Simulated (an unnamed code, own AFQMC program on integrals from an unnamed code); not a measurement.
# Si2H3 (doublet): quantum Monte Carlo beside coupled cluster as a fragment species, def2-TZVP, part 2 of 2

unnamed code, Gaussian basis, and an in-house AFQMC program on its integrals; all values are calculated; def2-TZVP, frozen cores.

## (10) CCSD(T) on UHF

in.yaml

```yaml
crystal:
  periodic: [false, false, false]
  atoms:
    - {symbol: Si, position_ang: [0.095034, -1.326320, 0.107594]}
    - {symbol: Si, position_ang: [0.102983, 0.953939, 0.070355]}
    - {symbol: H, position_ang: [-0.398659, -1.328845, -1.343183]}
    - {symbol: H, position_ang: [0.251783, 1.837913, -1.131928]}
    - {symbol: H, position_ang: [0.354139, 1.793802, 1.284322]}
basis:
  gaussian: {orbitals: def2-TZVPP}
magnetization: {spin_polarized: true, initial_magnetization: 1}
correlation: {method: ccsd_t, electrons: outside_noble_gas}
```

Run with:

```bash
dft run in.yaml --threads 1 --pin off --events-out ev --progress --plain --max-ram 16896MiB --backend cuda --devices 0, --max-vram 18GiB
```

The program printed:

```text
Functional definition: HF
  name "HF"
  cite "Fock, Z. Phys. 61, 126 (1930) doi:10.1007/BF01340294"
  parent pbe
  exchange = exact_x
  correlation = 0
720 factors; integrals over basis functions are off by at most 1.0e-3 eV
mean field evaluation 1: about -15768.9050 eV, gradient 7.9e0 eV
mean field evaluation 2: about -15768.9062 eV, gradient 7.9e0 eV
mean field evaluation 4: about -15769.8633 eV, gradient 1.0e0 eV
mean field evaluation 8: about -15769.9632 eV, gradient 2.9e-1 eV
mean field evaluation 16: about -15769.9817 eV, gradient 2.8e-6 eV
mean field evaluation 32: about -15769.9812 eV, gradient 1.7e-1 eV
mean field evaluation 64: about -15768.5527 eV, gradient 6.5e-4 eV
mean field evaluation 96: about -15766.6312 eV, gradient 7.0e-1 eV
mean field evaluation 128: about -15764.5755 eV, gradient 1.0e1 eV
mean field -15769.98172706 eV, -579.5361391919 hartree, gradient 4.8e-6 eV, S^2 0.987195; 5 other end points of the search recorded, 0 dependent functions left out
determinant -15769.98172706 eV, -579.5361391919 hartree, with singles and doubles -15776.96309026 eV, -579.7926995575 hartree
determinant -15768.55270840 eV, -579.4836237249 hartree, with singles and doubles -15775.87483659 eV, -579.7527069725 hartree
determinant -15767.84020677 eV, -579.4574397729 hartree, with singles and doubles -15774.49293452 eV, -579.7019230083 hartree
determinant -15766.67663407 eV, -579.4146792647 hartree, with singles and doubles -15774.20361473 eV, -579.6912907021 hartree
10 core orbitals not correlated: weight in the atoms' cores, before any rotation towards them, 1.000 or more for the frozen orbitals, at most 0.000 for the correlated occupied ones
reference -15769.98172706 eV, -579.5361391919 hartree; 6, 5 occupied and 110, 111 virtual orbitals, 720 factors
second order -5.57798992 eV of doubles, -0.00000000 eV of singles
cycle   1  -6.82509705 eV  change   -4.4e-1 eV  update   2.4e-2
cycle   2  -6.83794178 eV  change   -1.3e-2 eV  update   6.4e-3
cycle   3  -6.84199352 eV  change   -4.1e-3 eV  update   3.4e-3
cycle   4  -6.84513065 eV  change   -3.1e-3 eV  update   2.3e-3
cycle   5  -6.84784224 eV  change   -2.7e-3 eV  update   1.7e-3
cycle   6  -6.84946960 eV  change   -1.6e-3 eV  update   9.6e-4
cycle   7  -6.84997450 eV  change   -5.0e-4 eV  update   5.6e-4
cycle   8  -6.84989395 eV  change    8.1e-5 eV  update   3.9e-4
cycle   9  -6.84960595 eV  change    2.9e-4 eV  update   2.4e-4
cycle  10  -6.84951966 eV  change    8.6e-5 eV  update   1.0e-4
cycle  11  -6.84949790 eV  change    2.2e-5 eV  update   3.7e-5
cycle  12  -6.84948985 eV  change    8.0e-6 eV  update   1.6e-5
cycle  13  -6.84948231 eV  change    7.5e-6 eV  update   7.8e-6
perturbative correction -0.29365743 eV, -0.0107917116 hartree
Total energy: -15777.12486680 eV, -579.7986447356 hartree
```

It took 6 s on 1 × NVIDIA H100 80GB HBM3 with 1 thread of AMD EPYC 7R13 (Zen 3), shared host; peak host memory 1.5 GiB.

From the report: ⟨S²⟩ of the determinant 0.987 (pure doublet: 0.75); correlation -7.1431 eV; T1 0.051; largest double amplitude 0.06.

## (11) CCSD(T) on UHF

in.yaml, as its differences from that of step 10:

```diff
@@ -9,3 +9,3 @@
 basis:
-  gaussian: {orbitals: def2-TZVPP}
+  gaussian: {orbitals: "def2-QZVPP.json"}
 magnetization: {spin_polarized: true, initial_magnetization: 1}
```

Same command.

The program printed:

```text
Functional definition: HF
  name "HF"
  cite "Fock, Z. Phys. 61, 126 (1930) doi:10.1007/BF01340294"
  parent pbe
  exchange = exact_x
  correlation = 0
1341 factors; integrals over basis functions are off by at most 8.7e-4 eV
mean field evaluation 1: about -15769.3231 eV, gradient 8.1e0 eV
mean field evaluation 2: about -15769.3248 eV, gradient 8.1e0 eV
mean field evaluation 4: about -15770.3278 eV, gradient 1.1e0 eV
mean field evaluation 8: about -15770.4322 eV, gradient 2.8e-1 eV
mean field evaluation 16: about -15770.4489 eV, gradient 1.8e-6 eV
mean field evaluation 32: about -15770.4483 eV, gradient 1.8e-1 eV
mean field evaluation 64: about -15769.0183 eV, gradient 8.9e-4 eV
mean field evaluation 96: about -15767.1359 eV, gradient 4.7e-1 eV
mean field evaluation 128: about -15769.7084 eV, gradient 5.8e-1 eV
mean field evaluation 160: about -15769.7515 eV, gradient 5.3e-1 eV
mean field -15770.44893983 eV, -579.5533089445 hartree, gradient 1.9e-6 eV, S^2 0.989091; 7 other end points of the search recorded, 0 dependent functions left out
determinant -15770.44893983 eV, -579.5533089445 hartree, with singles and doubles -15777.86098712 eV, -579.8256966583 hartree
determinant -15769.76206182 eV, -579.5280666433 hartree, with singles and doubles -15777.24358494 eV, -579.8030075468 hartree
determinant -15769.75881617 eV, -579.5279473678 hartree, with singles and doubles -15777.41485668 eV, -579.8093016672 hartree
determinant -15769.01828839 eV, -579.5007334739 hartree, with singles and doubles -15776.78201159 eV, -579.7860450389 hartree
determinant -15768.31431477 eV, -579.4748629206 hartree, with singles and doubles -15775.38016732 eV, -579.7345282122 hartree
determinant -15767.16090075 eV, -579.4324757369 hartree, with singles and doubles -15775.11584251 eV, -579.7248144548 hartree
determinant -15770.44893983 eV, -579.5533089445 hartree, with singles and doubles -15777.61497980 eV, -579.8166560559 hartree
determinant -15769.75881617 eV, -579.5279473678 hartree, with singles and doubles -15777.43354724 eV, -579.8099885326 hartree
10 core orbitals not correlated: weight in the atoms' cores, before any rotation towards them, 1.000 or more for the frozen orbitals, at most 0.000 for the correlated occupied ones
reference -15770.44893983 eV, -579.5533089445 hartree; 6, 5 occupied and 214, 215 virtual orbitals, 1341 factors
second order -5.98756678 eV of doubles, -0.00000000 eV of singles
cycle   1  -7.16603866 eV  change    1.3e-6 eV  update   4.0e-6
perturbative correction -0.32689204 eV, -0.0120130609 hartree
Total energy: -15777.94187053 eV, -579.8286690690 hartree
```

Wall time 15 s (1 × NVIDIA H100 80GB HBM3 with 1 thread of AMD EPYC 7R13 (Zen 3), shared host); peak host memory 1.5 GiB.

From the report: ⟨S²⟩ of the determinant 0.989 (pure doublet: 0.75); correlation -7.4929 eV; T1 0.052; largest double amplitude 0.05.

## (12) Phaseless AFQMC, CISD trial on UHF

It reads the integrals that the CCSD(T) run on this determinant wrote.

Run with:

```bash
afqmc ham --method phaseless --trial cisd --walkers 1900 --populations 20 --least-time 60 --time-step 0.005 --steps-per-block 50 --equilibration-blocks 28 --max-blocks 4000 --target-error 0.0002 --factor-cut 1e-05 --start spin_pure --seed 9964 --release-times 0.24,0.51,0.99,1.62,2.4 --release-step 0.03 --release-every 3 --taylor-order 6
```

The program printed:

```text
orbitals 82  electrons 6 5  factors 578 of 589
reference energy -579.53556037 Eh
CCSD correlation -0.24160192 Eh in 17 cycles, weight of the determinant in the CISD state 0.8041
energy of the start -579.762251 Eh
 block  time / (1/Eh)  mean weight  energy / Eh
     1     0.250  1.0005  -579.764951
     2     0.500  0.9998  -579.769463
     3     0.750  1.0002  -579.773826
     4     1.000  0.9995  -579.777397
     5     1.250  1.0000  -579.779688
     6     1.500  1.0001  -579.782243
     7     1.750  1.0003  -579.783992
     8     2.000  1.0000  -579.785435
     9     2.250  0.9998  -579.786112
    10     2.500  0.9998  -579.786310
    13     3.250  0.9995  -579.788100
    16     4.000  0.9995  -579.789538
    19     4.750  1.0001  -579.791727
    22     5.500  0.9993  -579.790060
    25     6.250  1.0001  -579.790484
    28     7.000  1.0000  -579.789814
    31     7.750  1.0004  -579.788792
    34     8.500  0.9998  -579.789534
    37     9.250  1.0002  -579.789752
    40    10.000  0.9998  -579.790445
    43    10.750  0.9997  -579.789311
    46    11.500  1.0001  -579.789518
    49    12.250  1.0000  -579.790727
    52    13.000  0.9998  -579.788753
    55    13.750  0.9998  -579.790602
    58    14.500  0.9999  -579.789582
    61    15.250  0.9999  -579.789946
    64    16.000  1.0000  -579.790323
    67    16.750  1.0004  -579.788079
    70    17.500  0.9998  -579.789557
    73    18.250  1.0000  -579.789655
    76    19.000  1.0001  -579.788622
    79    19.750  0.9999  -579.790133
    82    20.500  0.9997  -579.789175
    85    21.250  0.9999  -579.788721
    88    22.000  0.9996  -579.789514
    91    22.750  0.9999  -579.789417
    94    23.500  1.0001  -579.790640
    97    24.250  1.0003  -579.789356
   100    25.000  1.0003  -579.788567
   103    25.750  0.9998  -579.788004
   106    26.500  0.9999  -579.788108
   109    27.250  0.9998  -579.788865
   112    28.000  0.9997  -579.788897
   115    28.750  1.0002  -579.789693
   118    29.500  1.0006  -579.789865
   121    30.250  0.9998  -579.789138
   124    31.000  0.9996  -579.787941
   127    31.750  1.0001  -579.788476
   130    32.500  1.0002  -579.789147
   133    33.250  0.9997  -579.789117
   136    34.000  1.0002  -579.787439
error from the spread of 20 populations
released: time / (1/Eh)  energy / Eh  error  mean overlap
  0.24  -579.789468  0.000197  0.9965
  0.51  -579.789696  0.000156  0.9947
  0.99  -579.789542  0.000179  0.9987
  1.62  -579.789998  0.000182  0.9950
  2.40  -579.790143  0.000189  0.9927
energy -579.789263 +/- 0.000198 Eh
```

Energy -15776.8696 ± 0.0054 eV. Caveats: constraint bias not in the error.

## (13) CCSD(T) on ROHF

in.yaml, as its differences from that of step 11:

```diff
@@ -9,4 +9,4 @@
 basis:
-  gaussian: {orbitals: "def2-QZVPP.json"}
-magnetization: {spin_polarized: true, initial_magnetization: 1}
-correlation: {method: ccsd_t, electrons: outside_noble_gas}
+  gaussian: {orbitals: def2-TZVP}
+magnetization: {spin_polarized: false, initial_magnetization: 1}
+correlation: {method: ccsd_t, electrons: outside_noble_gas, hamiltonian_folder: ham}
```

Run with:

```bash
dft run in.yaml --threads 1 --pin off --events-out ev --progress --plain --max-ram 16896MiB --backend cuda --devices 0, --max-vram 18GiB
```

The program printed:

```text
Functional definition: HF
  name "HF"
  cite "Fock, Z. Phys. 61, 126 (1930) doi:10.1007/BF01340294"
  parent pbe
  exchange = exact_x
  correlation = 0
589 factors; integrals over basis functions are off by at most 8.8e-4 eV
mean field evaluation 1: about -15768.8913 eV, gradient 1.0e1 eV
mean field evaluation 2: about -15768.8968 eV, gradient 1.0e1 eV
mean field evaluation 4: about -15769.7390 eV, gradient 9.6e-1 eV
mean field evaluation 8: about -15769.7648 eV, gradient 1.9e-1 eV
mean field evaluation 16: about -15769.7673 eV, gradient 2.0e-6 eV
mean field evaluation 32: about -15769.7191 eV, gradient 1.6e0 eV
mean field evaluation 64: about -15766.0152 eV, gradient 3.2e-1 eV
mean field evaluation 96: about -15766.7275 eV, gradient 4.9e-4 eV
mean field -15769.76733018 eV, -579.5282602517 hartree, gradient 2.6e-6 eV, S^2 0.750000; 4 other end points of the search recorded, 0 dependent functions left out
determinant -15769.76733018 eV, -579.5282602517 hartree, with singles and doubles -15776.63042390 eV, -579.7804742943 hartree
determinant -15766.72754719 eV, -579.4165502874 hartree, with singles and doubles -15773.98749854 eV, -579.6833485787 hartree
10 core orbitals not correlated: weight in the atoms' cores, before any rotation towards them, 1.000 or more for the frozen orbitals, at most 0.000 for the correlated occupied ones
reference -15769.76733018 eV, -579.5282602517 hartree; 6, 5 occupied and 76, 77 virtual orbitals, 589 factors
second order -5.54826251 eV of doubles, -0.04979643 eV of singles
cycle   1  -6.75122636 eV  change   -3.3e-1 eV  update   2.3e-2
cycle   2  -6.76249474 eV  change   -1.1e-2 eV  update   7.3e-3
cycle   3  -6.76514023 eV  change   -2.6e-3 eV  update   4.9e-3
cycle   4  -6.76783728 eV  change   -2.7e-3 eV  update   3.9e-3
cycle   5  -6.76972819 eV  change   -1.9e-3 eV  update   2.8e-3
cycle   6  -6.77086020 eV  change   -1.1e-3 eV  update   1.1e-3
cycle   7  -6.77126148 eV  change   -4.0e-4 eV  update   4.4e-4
cycle   8  -6.77119008 eV  change    7.1e-5 eV  update   2.1e-4
cycle   9  -6.77116684 eV  change    2.3e-5 eV  update   1.1e-4
cycle  10  -6.77119415 eV  change   -2.7e-5 eV  update   5.5e-5
cycle  11  -6.77121120 eV  change   -1.7e-5 eV  update   2.8e-5
cycle  12  -6.77121589 eV  change   -4.7e-6 eV  update   1.5e-5
cycle  13  -6.77121088 eV  change    5.0e-6 eV  update   7.6e-6
perturbative correction -0.28662175 eV, -0.0105331549 hartree
Total energy: -15776.82516280 eV, -579.7876308166 hartree
```

Run time: 6.5 s. Hardware: 1 × NVIDIA H100 80GB HBM3 with 1 thread of AMD EPYC 7R13 (Zen 3), shared host; peak host memory 1.7 GiB.

From the report: correlation -7.0578 eV; T1 0.036; largest double amplitude 0.06.

This run also writes the integrals to the folder ham.

## (14) CCSDT(Q) on ROHF

in.yaml, as its differences from that of step 13:

```diff
@@ -11,2 +11,2 @@
 magnetization: {spin_polarized: false, initial_magnetization: 1}
-correlation: {method: ccsd_t, electrons: outside_noble_gas, hamiltonian_folder: ham}
+correlation: {method: ccsdt_q, electrons: outside_noble_gas}
```

The command is unchanged.

The program printed:

```text
Functional definition: HF
  name "HF"
  cite "Fock, Z. Phys. 61, 126 (1930) doi:10.1007/BF01340294"
  parent pbe
  exchange = exact_x
  correlation = 0
1221 factors; integrals over basis functions are off by at most 2.3e-7 eV
mean field evaluation 1: about -15768.8916 eV, gradient 1.0e1 eV
mean field evaluation 2: about -15768.8972 eV, gradient 1.0e1 eV
mean field evaluation 4: about -15769.7388 eV, gradient 9.6e-1 eV
mean field evaluation 8: about -15769.7649 eV, gradient 1.9e-1 eV
mean field evaluation 16: about -15768.8920 eV, gradient 1.0e1 eV
mean field evaluation 32: about -15768.5594 eV, gradient 4.8e0 eV
mean field evaluation 64: about -15766.0152 eV, gradient 3.0e-1 eV
mean field -15769.76734368 eV, -579.5282607479 hartree, gradient 7.3e-6 eV, S^2 0.750000; 4 other end points of the search recorded, 0 dependent functions left out
mean field evaluation 96: about -15768.8865 eV, gradient 7.8e0 eV
determinant -15769.76734368 eV, -579.5282607479 hartree, with singles and doubles -15776.63045579 eV, -579.7804754662 hartree
determinant -15766.72756664 eV, -579.4165510024 hartree, with singles and doubles -15773.98752561 eV, -579.6833495734 hartree
10 core orbitals not correlated: weight in the atoms' cores, before any rotation towards them, 1.000 or more for the frozen orbitals, at most 0.000 for the correlated occupied ones
reference -15769.76734368 eV, -579.5282607479 hartree; 6, 5 occupied and 76, 77 virtual orbitals, 1221 factors
second order -5.54829795 eV of doubles, -0.04979645 eV of singles
cycle   1  -6.41357076 eV  change   -8.1e-1 eV  update   9.5e-2
cycle   2  -6.96483050 eV  change   -5.5e-1 eV  update   4.5e-2
cycle   3  -7.09962766 eV  change   -1.3e-1 eV  update   2.4e-2
cycle   4  -7.08364294 eV  change    1.6e-2 eV  update   1.3e-2
cycle   5  -7.09164723 eV  change   -8.0e-3 eV  update   1.0e-2
cycle   6  -7.10040166 eV  change   -8.8e-3 eV  update   7.9e-3
cycle   7  -7.09944388 eV  change    9.6e-4 eV  update   5.8e-3
cycle   8  -7.10772766 eV  change   -8.3e-3 eV  update   3.7e-3
cycle   9  -7.11007950 eV  change   -2.4e-3 eV  update   2.0e-3
cycle  10  -7.10694857 eV  change    3.1e-3 eV  update   1.1e-3
cycle  11  -7.10798975 eV  change   -1.0e-3 eV  update   5.7e-4
cycle  12  -7.10843038 eV  change   -4.4e-4 eV  update   2.8e-4
cycle  13  -7.10883225 eV  change   -4.0e-4 eV  update   1.5e-4
cycle  14  -7.10897027 eV  change   -1.4e-4 eV  update   7.5e-5
cycle  15  -7.10885635 eV  change    1.1e-4 eV  update   4.2e-5
cycle  16  -7.10883022 eV  change    2.6e-5 eV  update   2.2e-5
cycle  17  -7.10882481 eV  change    5.4e-6 eV  update   1.2e-5
cycle  18  -7.10882917 eV  change   -4.4e-6 eV  update   6.6e-6
cycle  19  -7.10883700 eV  change   -7.8e-6 eV  update   3.5e-6
cycle  20  -7.10883884 eV  change   -1.8e-6 eV  update   2.1e-6
cycle  21  -7.10883743 eV  change    1.4e-6 eV  update   1.0e-6
cycle  22  -7.10883679 eV  change    6.4e-7 eV  update   6.2e-7
perturbative correction -0.01710687 eV, -0.0006286659 hartree
Total energy: -15776.89328734 eV, -579.7901343472 hartree
```

Run time: 28 s. Hardware: 1 × NVIDIA H100 80GB HBM3 with 1 thread of AMD EPYC 7R13 (Zen 3), shared host; peak host memory 1.7 GiB.

From the report: correlation -7.1259 eV; T1 0.042; largest double amplitude 0.08.

## (15) Phaseless AFQMC, CISD trial on ROHF

It reads the integrals that the CCSD(T) run on this determinant wrote.

Run with:

```bash
afqmc ham --method phaseless --trial cisd --walkers 1900 --populations 20 --least-time 60 --time-step 0.005 --steps-per-block 50 --equilibration-blocks 28 --max-blocks 4000 --target-error 0.0002 --factor-cut 1e-05 --start spin_pure --seed 9964 --release-times 0.24,0.51,0.99,1.62,2.4 --release-step 0.03 --release-every 3 --taylor-order 6
```

The program printed:

```text
orbitals 82  electrons 6 5  factors 578 of 589
reference energy -579.52826025 Eh
CCSD correlation -0.24883747 Eh in 17 cycles, weight of the determinant in the CISD state 0.8287
energy of the start -579.777098 Eh
 block  time / (1/Eh)  mean weight  energy / Eh
     1     0.250  1.0004  -579.772720
     2     0.500  0.9997  -579.773920
     3     0.750  1.0001  -579.776421
     4     1.000  0.9995  -579.778832
     5     1.250  1.0000  -579.780535
     6     1.500  1.0001  -579.782612
     7     1.750  1.0003  -579.783877
     8     2.000  1.0000  -579.785183
     9     2.250  0.9998  -579.786118
    10     2.500  0.9998  -579.786269
    11     2.750  0.9997  -579.786672
    13     3.250  0.9995  -579.787766
    15     3.750  0.9996  -579.788171
    17     4.250  0.9997  -579.789402
    19     4.750  1.0001  -579.790353
    21     5.250  0.9995  -579.791013
    23     5.750  0.9996  -579.789948
    25     6.250  1.0002  -579.789649
    27     6.750  0.9999  -579.789236
    29     7.250  1.0002  -579.789421
    31     7.750  1.0004  -579.788589
    33     8.250  1.0000  -579.788792
    35     8.750  0.9999  -579.789155
    37     9.250  1.0002  -579.789769
    39     9.750  1.0003  -579.789301
    41    10.250  1.0000  -579.789410
    43    10.750  0.9997  -579.788434
    45    11.250  1.0001  -579.788944
    47    11.750  1.0001  -579.790052
    49    12.250  1.0002  -579.789918
    51    12.750  1.0001  -579.788801
    53    13.250  1.0000  -579.789236
    55    13.750  0.9996  -579.791069
    57    14.250  1.0002  -579.789544
    59    14.750  1.0000  -579.789863
    61    15.250  0.9999  -579.789942
    63    15.750  1.0001  -579.788529
    65    16.250  1.0004  -579.787990
    67    16.750  1.0004  -579.788281
    69    17.250  0.9999  -579.788442
    71    17.750  1.0001  -579.789196
    73    18.250  0.9999  -579.788958
    75    18.750  0.9999  -579.788718
    77    19.250  1.0001  -579.787537
    79    19.750  1.0001  -579.788285
    81    20.250  1.0001  -579.788130
    83    20.750  1.0001  -579.788440
    85    21.250  1.0001  -579.787872
    87    21.750  0.9999  -579.788825
    89    22.250  1.0002  -579.788614
    91    22.750  1.0000  -579.788852
    93    23.250  0.9999  -579.789287
    95    23.750  1.0002  -579.788230
    97    24.250  1.0004  -579.788968
error from the spread of 20 populations
released: time / (1/Eh)  energy / Eh  error  mean overlap
  0.24  -579.789291  0.000150  0.9959
  0.51  -579.789578  0.000150  0.9943
  0.99  -579.789591  0.000152  0.9960
  1.62  -579.789872  0.000169  0.9928
  2.40  -579.790113  0.000203  0.9833
energy -579.788951 +/- 0.000187 Eh
```

Energy -15776.8611 ± 0.0051 eV. Caveats: constraint bias not in the error.

## (16) All levels side by side

On the UHF determinant, counted from CCSDT(Q) (a yardstick, not exact):

```csv
level,energy (eV),from CCSDT(Q) (meV),statistical error (meV)
HF,-15769.9660,+6928.7,
MP2,-15775.2277,+1667.0,
CCSD,-15776.5403,+354.4,
CCSD(T),-15776.8194,+75.3,
CCSDT(Q),-15776.8947,0.0,
"Phaseless AFQMC, CISD trial, step 0.005, 1900 walkers",-15776.8696,+25.1,5.4
```

On the ROHF determinant, counted from CCSDT(Q) (a yardstick, not exact):

```csv
level,energy (eV),from CCSDT(Q) (meV),statistical error (meV)
HF,-15769.7673,+7126.0,
MP2,-15775.3654,+1527.9,
CCSD,-15776.5385,+354.7,
CCSD(T),-15776.8252,+68.1,
CCSDT(Q),-15776.8933,0.0,
"Phaseless AFQMC, CISD trial, step 0.005, 1900 walkers",-15776.8611,+32.2,5.1
```

The functionals' totals stand on their own zeros and serve differences with other points: PBE -15793.485 eV; r2SCAN -15800.119 eV; PBE0 -15794.943 eV; B3LYP -15802.899 eV; wB97M-V -15800.169 eV; B2PLYP -15794.800 eV.

## (17) Results

What follows sums up all 2 parts.

```
                                         quantity            value
                     CCSD(T) on UHF from CCSDT(Q)        +75.3 meV
 Phaseless AFQMC, CISD trial on UHF from CCSDT(Q)  +25.1 ± 5.4 meV
                    CCSD(T) on ROHF from CCSDT(Q)        +68.1 meV
Phaseless AFQMC, CISD trial on ROHF from CCSDT(Q)  +32.2 ± 5.1 meV
```

What this shows: On UHF the phaseless walk with the CISD trial lies +25.1 meV from CCSDT(Q), 5 times its error bar. On ROHF the phaseless walk with the CISD trial lies +32.2 meV from CCSDT(Q), 6 times its error bar. Error bars are statistical and leave out the constraint, the time step and what remains of the start.
